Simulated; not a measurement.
**Question.** SnSe in space group Pnma (No. 62; Sn on 4c, Se on 4c) is relaxed with DFT-PBE+D3(BJ) with PAW potentials. What lattice parameters of the conventional cell result?

**Answer.** a = 11.512 Å, b = 4.174 Å, c = 4.371 Å.

**Question.** Give the free coordinates with the occupied sites.

**Answer.** In one choice of origin and axes:

| atom | site | symmetry | x | y | z |
|---|---|---|---|---|---|
| Sn | 4c | .m. | 0.1187 | 0.7500 | 0.0924 |
| Se | 4c | .m. | 0.1426 | 0.2500 | 0.5226 |

**Question.** Is it a metal or does it have a gap at this level?

**Answer.** A gap of 0.43 eV, indirect.

Measured, for comparison: gap (eV) 0.91 [compiled measured gap; temperature not stated; as given in Manish Kothakonda, Aaron D. Kaplan, Eric B. Isaacs et al., ACS Materials Au (2022), arXiv:2208.02841] against 0.43. The calculation is for a static lattice.

The cell was relaxed with PBE+D3(BJ) under the symmetry of its start. Scalar-relativistic: spin–orbit coupling is off unless named, which matters more the heavier the elements.

Potentials: the earlier of the program's two PAW sets.
